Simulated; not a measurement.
In DFT-PBE+D3(BJ) with PAW potentials, Te₂Pt in the trigonal phase (P-3m1; Te on 2d, Pt on 1a) relaxes to a = 4.053 Å, c = 5.090 Å. Te has 3 nearest neighbours from 2.71 Å (trigonal pyramidal); Pt has 6 nearest neighbours from 2.71 Å (octahedral). Against the elements it lies at -0.39 eV/atom, with no fitted shifts.

Electronic character: metallic (no gap). Gap from PBE+D3(BJ) with spin–orbit coupling: none (metallic).

An equation-of-state fit gives a bulk modulus of 63.9 GPa.

Measured, for comparison: a (Å) 4.026 [temperature not stated; as given in arXiv:2312.15371] against 4.053; c (Å) 5.221 [temperature not stated; as given in arXiv:2312.15371] against 5.090. The calculation is for a static lattice.

Symmetry was held in the PBE+D3(BJ) relaxation. The run is not spin-polarised. The references are the lowest solids computed at this level, not always the standard phases. Scalar-relativistic: spin–orbit coupling is off unless named, which matters more the heavier the elements.

Potentials: the earlier of the program's two PAW sets.
